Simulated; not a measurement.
# AlBH (doublet): one geometry, many settings at distance B1–Al2 = 3.853 Å

Aim: run AlBH (doublet) at one geometry under a spread of methods and options, and see what each costs and gives.

Program: an electronic-structure code, Gaussian basis. Level of theory: the settings change from run to run. These are calculated values, not measurements.

30 further runs of the same task are left out: 1 for a known fault of the program, 20 that didn't finish, 9 set aside as unsound or not needed.

## (1) The system

The geometry derives from a PBE0/def2-TZVP stationary point (not a proven minimum). One bond is set to the value named and the two fragments are kept rigid.

3 atoms, charge 0, spin multiplicity 2.

Atoms are counted from 1 here; the program's logs count them from 0.

Bond lengths: Al2–H3 1.601 Å.

## (2) HF/cc-pVDZ

The input, in.yaml:

```yaml
crystal:
  periodic: [false, false, false]
  atoms:
    - {symbol: B, position_ang: [0.000000, -0.284179, 2.789048]}
    - {symbol: Al, position_ang: [0.000000, 0.152959, -1.039074]}
    - {symbol: H, position_ang: [0.000000, -1.046511, -2.099893]}
basis:
  gaussian: {orbitals: cc-pVDZ}
magnetization: {spin_polarized: false, initial_magnetization: 1}
hamiltonian: {xc: hf}
output: {orbitals: {seedname: orbitals}}
```

Launch:

```sh
dft run in.yaml --threads 1 --pin off --events-out ev --progress --plain --max-ram 2393MiB
```

Output:

```text
Functional definition: HF
  name "HF"
  cite "Fock, Z. Phys. 61, 126 (1930) doi:10.1007/BF01340294"
  parent pbe
  exchange = exact_x
  correlation = 0
357 factors; integrals over basis functions are off by at most 1.2e-3 eV
mean field evaluation 1: about -7262.0411 eV, gradient 1.0e1 eV
mean field evaluation 2: about -7262.0505 eV, gradient 1.0e1 eV
mean field evaluation 4: about -7264.5407 eV, gradient 3.0e0 eV
mean field evaluation 8: about -7264.8463 eV, gradient 8.4e-1 eV
mean field evaluation 16: about -7264.8756 eV, gradient 1.4e-1 eV
mean field evaluation 32: about -7264.9161 eV, gradient 3.2e-6 eV
mean field evaluation 64: about -7264.7222 eV, gradient 2.7e0 eV
mean field evaluation 96: about -7264.7727 eV, gradient 6.7e-1 eV
mean field evaluation 128: about -7264.8954 eV, gradient 2.5e-6 eV
mean field evaluation 160: about -7264.8901 eV, gradient 1.3e-1 eV
mean field evaluation 192: about -7264.8080 eV, gradient 1.6e0 eV
mean field evaluation 224: about -7264.8322 eV, gradient 2.8e-1 eV
mean field -7264.91610726 eV, -266.9807426049 hartree, gradient 3.3e-6 eV, S^2 0.750000; 5 other end points of the search recorded, 0 dependent functions left out
reference -7264.91610726 eV, -266.9807426049 hartree; 10, 9 occupied and 27, 28 virtual orbitals, 357 factors
Total energy: -7264.91610726 eV, -266.9807426049 hartree
```

Run time: 0.63 s. Hardware: 1 thread of Arm Neoverse V1, shared host.

## (3) MRCISD+Q(relaxed)(3,5)/6-31G

in.yaml, as its differences from that of step 2:

```diff
@@ -7,5 +7,4 @@
 basis:
-  gaussian: {orbitals: cc-pVDZ}
+  gaussian: {orbitals: 6-31G}
 magnetization: {spin_polarized: false, initial_magnetization: 1}
-hamiltonian: {xc: hf}
-output: {orbitals: {seedname: orbitals}}
+correlation: {method: fic_mrcisd_q_relaxed, electrons: outside_noble_gas, active_space: {window: {electrons: 3, orbitals: 5}}}
```

Same command.

Output:

```text
Functional definition: HF
  name "HF"
  cite "Fock, Z. Phys. 61, 126 (1930) doi:10.1007/BF01340294"
  parent pbe
  exchange = exact_x
  correlation = 0
296 factors; integrals over basis functions are off by at most 1.5e-4 eV
mean field evaluation 1: about -7260.6050 eV, gradient 1.0e1 eV
mean field evaluation 2: about -7260.6174 eV, gradient 1.0e1 eV
mean field evaluation 4: about -7263.5068 eV, gradient 3.4e0 eV
mean field evaluation 8: about -7263.9174 eV, gradient 8.9e-1 eV
mean field evaluation 16: about -7263.9473 eV, gradient 1.3e-1 eV
mean field evaluation 32: about -7259.5013 eV, gradient 1.1e1 eV
mean field evaluation 64: about -7263.9712 eV, gradient 3.7e-2 eV
mean field evaluation 96: about -7263.9410 eV, gradient 4.4e-2 eV
mean field evaluation 128: about -7263.8973 eV, gradient 7.2e-1 eV
mean field evaluation 160: about -7263.9711 eV, gradient 3.7e-2 eV
mean field evaluation 192: about -7263.9383 eV, gradient 1.5e-6 eV
mean field evaluation 224: about -7263.9383 eV, gradient 4.5e-6 eV
mean field -7263.97127985 eV, -266.9460208378 hartree, gradient 5.1e-6 eV, S^2 0.750000; 13 other end points of the search recorded, 0 dependent functions left out
reference -7263.97127985 eV, -266.9460208378 hartree; 10, 9 occupied and 14, 15 virtual orbitals, 296 factors
state -7264.98482065 eV, -266.9832677755 hartree
contracted CI cycle   1: correlation 0.00000000 eV, 0.0000000000 hartree, residual 6.28e0 eV
contracted CI cycle   2: correlation -1.28143169 eV, -0.0470917460 hartree, residual 1.35e0 eV
contracted CI cycle   3: correlation -1.35781691 eV, -0.0498988511 hartree, residual 5.14e-1 eV
contracted CI cycle   4: correlation -1.36691858 eV, -0.0502333314 hartree, residual 2.06e-1 eV
contracted CI cycle   5: correlation -1.36888254 eV, -0.0503055056 hartree, residual 1.07e-1 eV
contracted CI cycle   6: correlation -1.36947650 eV, -0.0503273331 hartree, residual 6.81e-2 eV
contracted CI cycle   7: correlation -1.36972901 eV, -0.0503366127 hartree, residual 4.23e-2 eV
contracted CI cycle   8: correlation -1.36981788 eV, -0.0503398788 hartree, residual 2.33e-2 eV
contracted CI cycle   9: correlation -1.36984252 eV, -0.0503407841 hartree, residual 1.14e-2 eV
contracted CI cycle  10: correlation -1.36984858 eV, -0.0503410067 hartree, residual 6.38e-3 eV
contracted CI cycle  11: correlation -1.36985024 eV, -0.0503410679 hartree, residual 2.74e-3 eV
contracted CI cycle  12: correlation -1.36985050 eV, -0.0503410775 hartree, residual 1.12e-3 eV
state -7264.98482065 eV, -266.9832677755 hartree; corrected -7266.45325485 eV, -267.0372317369 hartree
state -7264.97745879 eV, -266.9829972320 hartree
contracted CI cycle   1: correlation 0.00000000 eV, 0.0000000000 hartree, residual 6.30e0 eV
contracted CI cycle   2: correlation -1.30312938 eV, -0.0478891215 hartree, residual 1.26e0 eV
contracted CI cycle   3: correlation -1.36883632 eV, -0.0503038069 hartree, residual 4.22e-1 eV
contracted CI cycle   4: correlation -1.37479701 eV, -0.0505228582 hartree, residual 1.51e-1 eV
contracted CI cycle   5: correlation -1.37583884 eV, -0.0505611447 hartree, residual 7.20e-2 eV
contracted CI cycle   6: correlation -1.37613196 eV, -0.0505719169 hartree, residual 4.65e-2 eV
contracted CI cycle   7: correlation -1.37626594 eV, -0.0505768406 hartree, residual 2.89e-2 eV
contracted CI cycle   8: correlation -1.37630544 eV, -0.0505782921 hartree, residual 1.44e-2 eV
contracted CI cycle   9: correlation -1.37631319 eV, -0.0505785768 hartree, residual 6.06e-3 eV
contracted CI cycle  10: correlation -1.37631466 eV, -0.0505786308 hartree, residual 2.58e-3 eV
contracted CI cycle  11: correlation -1.37631492 eV, -0.0505786405 hartree, residual 1.06e-3 eV
state -7264.97745879 eV, -266.9829972320 hartree; corrected -7266.45348878 eV, -267.0372403336 hartree
state -7264.97745879 eV, -266.9829972320 hartree; corrected -7266.45348878 eV, -267.0372403336 hartree
state -7264.63328375 eV, -266.9703490326 hartree
contracted CI cycle   1: correlation 0.00000000 eV, 0.0000000000 hartree, residual 7.03e0 eV
contracted CI cycle   2: correlation -1.58600797 eV, -0.0582847179 hartree, residual 1.75e0 eV
contracted CI cycle   3: correlation -1.68983783 eV, -0.0621003949 hartree, residual 5.85e-1 eV
contracted CI cycle   4: correlation -1.70052532 eV, -0.0624931530 hartree, residual 1.81e-1 eV
contracted CI cycle   5: correlation -1.70193387 eV, -0.0625449162 hartree, residual 8.47e-2 eV
contracted CI cycle   6: correlation -1.70243776 eV, -0.0625634339 hartree, residual 6.08e-2 eV
contracted CI cycle   7: correlation -1.70266816 eV, -0.0625719008 hartree, residual 3.32e-2 eV
contracted CI cycle   8: correlation -1.70271958 eV, -0.0625737905 hartree, residual 1.57e-2 eV
contracted CI cycle   9: correlation -1.70273196 eV, -0.0625742453 hartree, residual 8.69e-3 eV
contracted CI cycle  10: correlation -1.70273649 eV, -0.0625744117 hartree, residual 5.96e-3 eV
contracted CI cycle  11: correlation -1.70273927 eV, -0.0625745141 hartree, residual 5.09e-3 eV
contracted CI cycle  12: correlation -1.70274088 eV, -0.0625745734 hartree, residual 3.50e-3 eV
contracted CI cycle  13: correlation -1.70274166 eV, -0.0625746020 hartree, residual 2.47e-3 eV
contracted CI cycle  14: correlation -1.70274196 eV, -0.0625746129 hartree, residual 1.53e-3 eV
contracted CI cycle  15: correlation -1.70274207 eV, -0.0625746169 hartree, residual 9.11e-4 eV
state -7264.63328375 eV, -266.9703490326 hartree; corrected -7266.46992923 eV, -267.0378445091 hartree
state -7264.63328375 eV, -266.9703490326 hartree; corrected -7266.46992923 eV, -267.0378445091 hartree
the orbitals are reached from a further start. From the first start the search ends at -7264.98391025 eV, -266.9832343187 hartree
WARN: the results are in doubt because another end's mean lies 0.352 eV lower, and its corrected mean 0.017 eV higher
Total energy: -7266.46992923 eV, -267.0378445091 hartree
In doubt: another end's mean lies 0.352 eV lower, and its corrected mean 0.017 eV higher
```

Wall time 2.2 s (1 thread of Arm Neoverse V1, shared host).

From the report: 28 determinants; active occupations 1.90, 1.00, 0.05, 0.04, 0.01. Mind the lines of doubt at the end of the log.

## (4) CISD/6-31G

in.yaml, as its differences from that of step 3:

```diff
@@ -9,2 +9,3 @@
 magnetization: {spin_polarized: false, initial_magnetization: 1}
-correlation: {method: fic_mrcisd_q_relaxed, electrons: outside_noble_gas, active_space: {window: {electrons: 3, orbitals: 5}}}
+correlation: {active_space: {ras: {orbitals: [3, 1, 14], electrons: 7, max_holes: 2, max_particles: 2}, fixed_orbitals: true}}
+scf: {lower_state_search: off}
```

Same command.

Output:

```text
Functional definition: HF
  name "HF"
  cite "Fock, Z. Phys. 61, 126 (1930) doi:10.1007/BF01340294"
  parent pbe
  exchange = exact_x
  correlation = 0
these checks for a lower state are left out or cut short: stability, starts, cluster_reference, orbital_swaps, neighbouring_geometries, increment
296 factors; integrals over basis functions are off by at most 1.5e-4 eV
mean field evaluation 1: about -7260.6050 eV, gradient 1.0e1 eV
mean field evaluation 2: about -7260.6174 eV, gradient 1.0e1 eV
mean field evaluation 4: about -7263.5068 eV, gradient 3.4e0 eV
mean field evaluation 8: about -7263.9174 eV, gradient 8.9e-1 eV
mean field evaluation 16: about -7263.9473 eV, gradient 1.3e-1 eV
mean field -7263.97127985 eV, -266.9460208378 hartree, gradient 5.1e-6 eV, S^2 0.750000; 0 other end points of the search recorded, 0 dependent functions left out
reference -7263.97127985 eV, -266.9460208378 hartree; 10, 9 occupied and 14, 15 virtual orbitals, 296 factors
state -7266.22531257 eV, -267.0288550127 hartree
Total energy: -7266.22531257 eV, -267.0288550127 hartree
Checks for a lower state left out: stability, starts, cluster_reference, orbital_swaps, neighbouring_geometries, increment
```

It took 0.36 s on 1 thread of Arm Neoverse V1, shared host.

From the report: 2,882 determinants.

## (5) CCSDT(Q) on ROHF/6-31G

in.yaml, as its differences from that of step 4:

```diff
@@ -9,3 +9,4 @@
 magnetization: {spin_polarized: false, initial_magnetization: 1}
-correlation: {active_space: {ras: {orbitals: [3, 1, 14], electrons: 7, max_holes: 2, max_particles: 2}, fixed_orbitals: true}}
+correlation: {method: ccsdt_q, electrons: outside_noble_gas}
+accuracy: high
 scf: {lower_state_search: off}
```

Launched as before.

Output:

```text
Functional definition: HF
  name "HF"
  cite "Fock, Z. Phys. 61, 126 (1930) doi:10.1007/BF01340294"
  parent pbe
  exchange = exact_x
  correlation = 0
these checks for a lower state are left out or cut short: stability, starts, cluster_reference, orbital_swaps, neighbouring_geometries, increment
514 factors; integrals over basis functions are off by at most 3.1e-9 eV
mean field evaluation 1: about -7260.6116 eV, gradient 1.0e1 eV
mean field evaluation 2: about -7260.6135 eV, gradient 1.0e1 eV
mean field evaluation 4: about -7263.5085 eV, gradient 3.3e0 eV
mean field evaluation 8: about -7263.9368 eV, gradient 2.6e-1 eV
mean field evaluation 16: about -7263.9583 eV, gradient 1.3e-1 eV
mean field -7263.97132634 eV, -266.9460225465 hartree, gradient 2.9e-8 eV, S^2 0.750000; 0 other end points of the search recorded, 0 dependent functions left out
6 core orbitals not correlated: weight in the atoms' cores, before any rotation towards them, 1.000 or more for the frozen orbitals, at most 0.000 for the correlated occupied ones
reference -7263.97132634 eV, -266.9460225465 hartree; 4, 3 occupied and 14, 15 virtual orbitals, 514 factors
second order -1.43679001 eV of doubles, -0.00282063 eV of singles
cycle   1  -1.97858868 eV  change   -5.4e-1 eV  update   8.9e-2
cycle   2  -2.42136567 eV  change   -4.4e-1 eV  update   4.5e-2
cycle   3  -2.43322007 eV  change   -1.2e-2 eV  update   9.3e-3
cycle   4  -2.43768249 eV  change   -4.5e-3 eV  update   6.0e-3
cycle   5  -2.44324773 eV  change   -5.6e-3 eV  update   4.5e-3
cycle   6  -2.44238851 eV  change    8.6e-4 eV  update   3.4e-3
cycle   7  -2.44178955 eV  change    6.0e-4 eV  update   2.5e-3
cycle   8  -2.44426205 eV  change   -2.5e-3 eV  update   1.8e-3
cycle   9  -2.44560890 eV  change   -1.3e-3 eV  update   1.4e-3
cycle  10  -2.44499603 eV  change    6.1e-4 eV  update   1.2e-3
cycle  11  -2.44504180 eV  change   -4.6e-5 eV  update   1.1e-3
cycle  12  -2.44496249 eV  change    7.9e-5 eV  update   1.1e-3
cycle  13  -2.44542463 eV  change   -4.6e-4 eV  update   1.0e-3
cycle  14  -2.44542896 eV  change   -4.3e-6 eV  update   9.8e-4
cycle  15  -2.44544731 eV  change   -1.8e-5 eV  update   9.6e-4
cycle  16  -2.44550037 eV  change   -5.3e-5 eV  update   9.6e-4
cycle  17  -2.44595634 eV  change   -4.6e-4 eV  update   7.9e-4
cycle  18  -2.44642549 eV  change   -4.7e-4 eV  update   1.1e-3
cycle  19  -2.44663210 eV  change   -2.1e-4 eV  update   5.4e-4
cycle  20  -2.44680946 eV  change   -1.8e-4 eV  update   3.0e-4
cycle  21  -2.44678858 eV  change    2.1e-5 eV  update   2.3e-4
cycle  22  -2.44673602 eV  change    5.3e-5 eV  update   1.9e-4
cycle  23  -2.44671687 eV  change    1.9e-5 eV  update   1.4e-4
cycle  24  -2.44669789 eV  change    1.9e-5 eV  update   1.1e-4
cycle  25  -2.44668321 eV  change    1.5e-5 eV  update   1.7e-4
cycle  26  -2.44667474 eV  change    8.5e-6 eV  update   4.3e-5
cycle  27  -2.44666538 eV  change    9.4e-6 eV  update   5.7e-5
cycle  28  -2.44666120 eV  change    4.2e-6 eV  update   5.4e-5
cycle  29  -2.44665471 eV  change    6.5e-6 eV  update   2.9e-5
cycle  30  -2.44664779 eV  change    6.9e-6 eV  update   2.3e-5
cycle  31  -2.44664610 eV  change    1.7e-6 eV  update   1.9e-5
cycle  32  -2.44664959 eV  change   -3.5e-6 eV  update   1.7e-5
cycle  33  -2.44665607 eV  change   -6.5e-6 eV  update   1.0e-5
cycle  34  -2.44666072 eV  change   -4.6e-6 eV  update   1.3e-5
cycle  35  -2.44666112 eV  change   -4.0e-7 eV  update   9.4e-6
cycle  36  -2.44665930 eV  change    1.8e-6 eV  update   9.0e-6
cycle  37  -2.44665892 eV  change    3.8e-7 eV  update   1.2e-5
cycle  38  -2.44666008 eV  change   -1.2e-6 eV  update   5.4e-6
cycle  39  -2.44666286 eV  change   -2.8e-6 eV  update   9.8e-6
cycle  40  -2.44666403 eV  change   -1.2e-6 eV  update   1.1e-5
cycle  41  -2.44666349 eV  change    5.3e-7 eV  update   5.5e-6
cycle  42  -2.44666175 eV  change    1.7e-6 eV  update   4.4e-6
cycle  43  -2.44666066 eV  change    1.1e-6 eV  update   4.6e-6
cycle  44  -2.44666008 eV  change    5.8e-7 eV  update   3.3e-6
cycle  45  -2.44666002 eV  change    5.8e-8 eV  update   1.7e-6
cycle  46  -2.44666028 eV  change   -2.6e-7 eV  update   1.1e-6
cycle  47  -2.44666041 eV  change   -1.3e-7 eV  update   1.2e-6
cycle  48  -2.44666047 eV  change   -5.2e-8 eV  update   1.5e-6
cycle  49  -2.44666043 eV  change    4.0e-8 eV  update   1.2e-6
cycle  50  -2.44666035 eV  change    7.6e-8 eV  update   5.8e-7
cycle  51  -2.44666028 eV  change    6.9e-8 eV  update   7.4e-7
cycle  52  -2.44666026 eV  change    2.5e-8 eV  update   3.9e-7
cycle  53  -2.44666025 eV  change    3.5e-9 eV  update   2.9e-7
cycle  54  -2.44666027 eV  change   -1.4e-8 eV  update   3.1e-7
cycle  55  -2.44666028 eV  change   -1.1e-8 eV  update   2.2e-7
cycle  56  -2.44666028 eV  change   -7.5e-9 eV  update   8.4e-8
cycle  57  -2.44666028 eV  change   5.0e-10 eV  update   1.7e-7
cycle  58  -2.44666029 eV  change   -2.5e-9 eV  update   2.2e-7
cycle  59  -2.44666029 eV  change   -5.7e-9 eV  update   2.3e-7
cycle  60  -2.44666030 eV  change   -9.5e-9 eV  update   1.2e-7
cycle  61  -2.44666031 eV  change   -1.1e-8 eV  update   1.3e-7
cycle  62  -2.44666032 eV  change   -1.2e-8 eV  update   7.9e-8
cycle  63  -2.44666033 eV  change   -7.3e-9 eV  update   5.6e-8
cycle  64  -2.44666034 eV  change   -6.0e-9 eV  update   1.1e-7
cycle  65  -2.44666034 eV  change   -3.8e-9 eV  update   5.9e-8
cycle  66  -2.44666034 eV  change   -3.0e-9 eV  update   2.2e-8
cycle  67  -2.44666035 eV  change   -2.7e-9 eV  update   8.1e-8
cycle  68  -2.44666035 eV  change   -2.6e-9 eV  update   1.1e-7
cycle  69  -2.44666035 eV  change   -2.2e-9 eV  update   7.2e-8
cycle  70  -2.44666035 eV  change   -1.3e-9 eV  update   6.2e-8
cycle  71  -2.44666035 eV  change  -4.7e-10 eV  update   2.3e-8
cycle  72  -2.44666035 eV  change  -2.5e-10 eV  update   2.7e-8
cycle  73  -2.44666035 eV  change   3.6e-10 eV  update   1.2e-8
cycle  74  -2.44666035 eV  change   3.1e-10 eV  update   3.4e-8
cycle  75  -2.44666035 eV  change   2.0e-10 eV  update   2.0e-8
cycle  76  -2.44666035 eV  change   8.7e-11 eV  update   6.5e-9
cycle  77  -2.44666035 eV  change   6.5e-11 eV  update   2.4e-8
cycle  78  -2.44666035 eV  change   8.1e-11 eV  update   2.8e-8
cycle  79  -2.44666035 eV  change   8.7e-11 eV  update   2.0e-8
cycle  80  -2.44666035 eV  change   1.7e-10 eV  update   3.2e-9
cycle  81  -2.44666035 eV  change   1.7e-10 eV  update   2.0e-9
cycle  82  -2.44666035 eV  change   1.6e-10 eV  update   1.9e-9
cycle  83  -2.44666035 eV  change   8.9e-11 eV  update   1.2e-9
cycle  84  -2.44666035 eV  change   4.4e-11 eV  update   7.6e-9
cycle  85  -2.44666035 eV  change   1.3e-11 eV  update   3.2e-9
cycle  86  -2.44666035 eV  change   8.0e-12 eV  update  7.8e-10
perturbative correction -0.00149702 eV, -0.0000550146 hartree
Total energy: -7266.41948372 eV, -267.0359906706 hartree
Checks for a lower state left out: stability, starts, cluster_reference, orbital_swaps, neighbouring_geometries, increment
```

Run time: 3.1 s. Hardware: 1 thread of Arm Neoverse V1, shared host.

From the report: correlation -2.4482 eV; T1 0.037; largest double amplitude 0.14.

[end of part 1 of 2]
